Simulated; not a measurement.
Task: CaB6 in space group Pm-3m (No. 221; Ca on 1b, B on 6e) is relaxed with LDA in a plane-wave PAW code. What lattice parameters of the conventional cell result?

Result: a = 4.088 Å.

Task: Give the free coordinates with the occupied sites.

Result: In one choice of origin and axes:

```csv
atom,site,symmetry,x,y,z
Ca,1b,m-3m,0.5000,0.5000,0.5000
B,6e,4m.m,0.0000,0.0000,0.2985
```

Task: Is it a metal or does it have a gap at this level?

Result: No gap at this level.

Measured, for comparison: gap (eV) 1.00 [temperature not stated; as given in Zhigang Wu, D. J. Singh, R. E. Cohen, Physical Review B (2004), arXiv:cond-mat/0401246] against 0.00; a (Å) 4.151 [temperature not stated; as given in David J. Singh, Physical Review B (2010), arXiv:1009.1807] against 4.088. The calculation is for a static lattice.

The cell was relaxed with LDA under the symmetry of its start; of distortions, only those at the zone centre were tested.

Potentials: the later of the program's two PAW sets.
